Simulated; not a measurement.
# BH4 (doublet): correlated methods under varied settings at scale of all distances = 0.868

What do other methods and options give for BH4 (doublet) at this geometry, and how long do they take?

Computed with an electronic-structure code, Gaussian basis. Level: the settings change from run to run.

13 further runs of the same task are left out: 12 that didn't finish, 1 set aside as unsound or not needed.

## Step 1: The system

The geometry derives from a PBE0/def2-TZVP stationary point (not a proven minimum). All distances are scaled together.

5 atoms, charge 0, spin multiplicity 2.

Atoms are counted from 1 here; the program's logs count them from 0.

Bond lengths: B1–H2 1.059 Å, B1–H3 1.059 Å, B1–H4 1.059 Å, B1–H5 1.059 Å. Angles: H2–B1–H3 96.8°, H2–B1–H4 96.8°, H2–B1–H5 139.9°, H3–B1–H4 139.9°, H3–B1–H5 96.8°, H4–B1–H5 96.8°.

## Step 2: HF/6-31G

The input, in.yaml:

```yaml
crystal:
  periodic: [false, false, false]
  atoms:
    - {symbol: B, position_ang: [0.000000, 0.000000, 0.000000]}
    - {symbol: H, position_ang: [0.359947, 0.705246, 0.703647]}
    - {symbol: H, position_ang: [-0.368316, -0.701078, 0.703480]}
    - {symbol: H, position_ang: [-0.358321, 0.701905, -0.707804]}
    - {symbol: H, position_ang: [0.366690, -0.706072, -0.699322]}
basis:
  gaussian: {orbitals: 6-31G}
magnetization: {spin_polarized: false, initial_magnetization: 1}
hamiltonian: {xc: hf}
scf: {lower_state_search: off}
output: {orbitals: {seedname: orbitals}}
```

Launch:

```console
> dft run in.yaml --threads 1 --pin off --events-out ev --progress --plain --max-ram 2393MiB
```

What it wrote:

```text
Functional definition: HF
  name "HF"
  cite "Fock, Z. Phys. 61, 126 (1930) doi:10.1007/BF01340294"
  parent pbe
  exchange = exact_x
  correlation = 0
these checks for a lower state are left out or cut short: stability, starts, cluster_reference, orbital_swaps, neighbouring_geometries, increment
254 factors; integrals over basis functions are off by at most 1.6e-4 eV
mean field evaluation 1: about -728.8817 eV, gradient 1.1e1 eV
mean field evaluation 2: about -728.8855 eV, gradient 1.1e1 eV
mean field evaluation 4: about -729.2176 eV, gradient 3.2e-1 eV
mean field evaluation 8: about -729.2180 eV, gradient 1.5e-6 eV
mean field -729.21804945 eV, -26.7982690356 hartree, gradient 1.7e-6 eV, S^2 0.750000; 0 other end points of the search recorded, 0 dependent functions left out
reference -729.21804945 eV, -26.7982690356 hartree; 5, 4 occupied and 12, 13 virtual orbitals, 254 factors
Total energy: -729.21804945 eV, -26.7982690356 hartree
Checks for a lower state left out: stability, starts, cluster_reference, orbital_swaps, neighbouring_geometries, increment
```

Run time: 0.41 s. Hardware: 1 thread of Intel Xeon at 2.50GHz, shared host.

## Step 3: MP2 on UHF/def2-SVPD

in.yaml: that of step 2 with these lines changed.

```diff
@@ -9,6 +9,5 @@
 basis:
-  gaussian: {orbitals: 6-31G}
-magnetization: {spin_polarized: false, initial_magnetization: 1}
-hamiltonian: {xc: hf}
-scf: {lower_state_search: off}
-output: {orbitals: {seedname: orbitals}}
+  gaussian: {orbitals: def2-SVPD}
+magnetization: {spin_polarized: true, initial_magnetization: 1}
+correlation: {method: mp2, electrons: outside_noble_gas}
+output: {forces: true}
```

Launched as before.

What it wrote (excerpt; [...] marks lines left out):

```text
Functional definition: HF
  name "HF"
  cite "Fock, Z. Phys. 61, 126 (1930) doi:10.1007/BF01340294"
  parent pbe
[...]
515 factors; integrals over basis functions are off by at most 6.4e-4 eV
[...]
mean field -729.10350875 eV, -26.7940597424 hartree, gradient 1.2e-6 eV, S^2 0.763495; 0 other end points of the search recorded, 0 dependent functions left out
1 core orbitals not correlated: weight in the atoms' cores, before any rotation towards them, 1.000 or more for the frozen orbitals, at most 0.000 for the correlated occupied ones
reference -729.10350875 eV, -26.7940597424 hartree; 4, 3 occupied and 47, 48 virtual orbitals, 515 factors
second order -3.32127005 eV of doubles, -0.00000000 eV of singles
[...]
Total energy: -732.42477880 eV, -26.9161141656 hartree
Atom 0 at     0.000000     0.000000     0.000000 Å, force     0.000008    -0.000000     0.000000 eV/Å
Atom 1 at     0.359947     0.705246     0.703647 Å, force     1.654967     3.532109     3.523054 eV/Å
Atom 2 at    -0.368316    -0.701078     0.703480 Å, force    -1.696885    -3.511247     3.523986 eV/Å
Atom 3 at    -0.358321     0.701905    -0.707804 Å, force    -1.646829     3.515051    -3.543885 eV/Å
Atom 4 at     0.366690    -0.706072    -0.699322 Å, force     1.688738    -3.535913    -3.503155 eV/Å
Dipole moment:     0.000000    -0.000000     0.000000 e Å
```

It took 2.2 s on 1 thread of Intel Xeon at 2.50GHz, shared host.

From the report: ⟨S²⟩ of the determinant 0.763 (pure doublet: 0.75).

## Step 4: MP2 on ROHF/6-31G

in.yaml: that of step 3 with these lines changed.

```diff
@@ -9,4 +9,4 @@
 basis:
-  gaussian: {orbitals: def2-SVPD}
-magnetization: {spin_polarized: true, initial_magnetization: 1}
+  gaussian: {orbitals: 6-31G}
+magnetization: {spin_polarized: false, initial_magnetization: 1}
 correlation: {method: mp2, electrons: outside_noble_gas}
```

The command is unchanged.

What it wrote (excerpt; [...] marks lines left out):

```text
Functional definition: HF
  name "HF"
  cite "Fock, Z. Phys. 61, 126 (1930) doi:10.1007/BF01340294"
  parent pbe
[...]
254 factors; integrals over basis functions are off by at most 1.6e-4 eV
[...]
mean field -729.21804945 eV, -26.7982690356 hartree, gradient 1.7e-6 eV, S^2 0.750000; 0 other end points of the search recorded, 0 dependent functions left out
[...]
1 core orbitals not correlated: weight in the atoms' cores, before any rotation towards them, 1.000 or more for the frozen orbitals, at most 0.000 for the correlated occupied ones
reference -729.21804945 eV, -26.7982690356 hartree; 4, 3 occupied and 12, 13 virtual orbitals, 254 factors
second order -1.82780982 eV of doubles, -0.03654604 eV of singles
[...]
Total energy: -731.08240531 eV, -26.8667828497 hartree
Atom 0 at     0.000000     0.000000     0.000000 Å, force     0.000008    -0.000000     0.000000 eV/Å
Atom 1 at     0.359947     0.705246     0.703647 Å, force     1.711648     3.481698     3.473341 eV/Å
Atom 2 at    -0.368316    -0.701078     0.703480 Å, force    -1.752969    -3.461133     3.473305 eV/Å
Atom 3 at    -0.358321     0.701905    -0.707804 Å, force    -1.703626     3.465066    -3.493875 eV/Å
Atom 4 at     0.366690    -0.706072    -0.699322 Å, force     1.744938    -3.485631    -3.452771 eV/Å
Dipole moment:     0.000000    -0.000000     0.000000 e Å
```

Run time: 0.68 s. Hardware: 1 thread of Intel Xeon at 2.50GHz, shared host.

## Step 5: BCCD(T) on UHF/def2-TZVP

in.yaml: that of step 4 with these lines changed.

```diff
@@ -9,5 +9,5 @@
 basis:
-  gaussian: {orbitals: 6-31G}
-magnetization: {spin_polarized: false, initial_magnetization: 1}
-correlation: {method: mp2, electrons: outside_noble_gas}
-output: {forces: true}
+  gaussian: {orbitals: def2-TZVP}
+magnetization: {spin_polarized: true, initial_magnetization: 1}
+correlation: {method: bccd_t, electrons: all}
+accuracy: high
```

The command is unchanged.

What it wrote (excerpt; [...] marks lines left out):

```text
Functional definition: HF
  name "HF"
  cite "Fock, Z. Phys. 61, 126 (1930) doi:10.1007/BF01340294"
  parent pbe
[...]
997 factors; integrals over basis functions are off by at most 3.3e-9 eV
[...]
mean field -730.05342608 eV, -26.8289685603 hartree, gradient 1.3e-8 eV, S^2 0.763897; 0 other end points of the search recorded, 0 dependent functions left out
reference -730.05342608 eV, -26.8289685603 hartree; 5, 4 occupied and 50, 51 virtual orbitals, 997 factors
second order -4.17431198 eV of doubles, -0.00000000 eV of singles
cycle   1  -4.72116898 eV  change   -5.5e-1 eV  update   4.7e-2
[...]
cycle  18  -4.88848170 eV  change  -7.1e-10 eV  update   1.0e-9
perturbative correction -0.11797107 eV, -0.0043353569 hartree
Total energy: -735.05987885 eV, -27.0129523062 hartree
```

Wall time 13 s (1 thread of Intel Xeon at 2.50GHz, shared host); peak memory 0.35 GiB.

From the report: ⟨S²⟩ of the determinant 0.764 (pure doublet: 0.75); correlation -5.0065 eV; largest double amplitude 0.03.

## Step 6: All runs side by side

Where basis and cores are those of an earlier FCI/6-31G run (-731.6649 eV), and the state is the same kind, the miss against it is given.

| level | correlated | functions | energy (eV) | from FCI (meV) | time |
| --- | --- | --- | --- | --- | --- |
| HF/6-31G |  | 17 | -729.2180 | 2446.8 | 0.41 s |
| MP2 on UHF/def2-SVPD | outside noble gas | 52 | -732.4248 |  | 2.2 s |
| MP2 on ROHF/6-31G | outside noble gas | 17 | -731.0824 | 582.5 | 0.68 s |
| BCCD(T) on UHF/def2-TZVP | all | 55 | -735.0599 |  | 13 s |

## Step 7: Results

```
quantity                           value
    runs                               4
quickest                HF/6-31G, 0.41 s
 slowest  BCCD(T) on UHF/def2-TZVP, 13 s
```

In words: Total energies in different bases, with other cores or another treatment of relativity can't be set against each other. BCCD(T) on UHF/def2-TZVP took 31 times as long as HF/6-31G; the jobs differ in more than the method. Hartree-Fock, CASSCF and CASCI lack dynamic correlation by design.
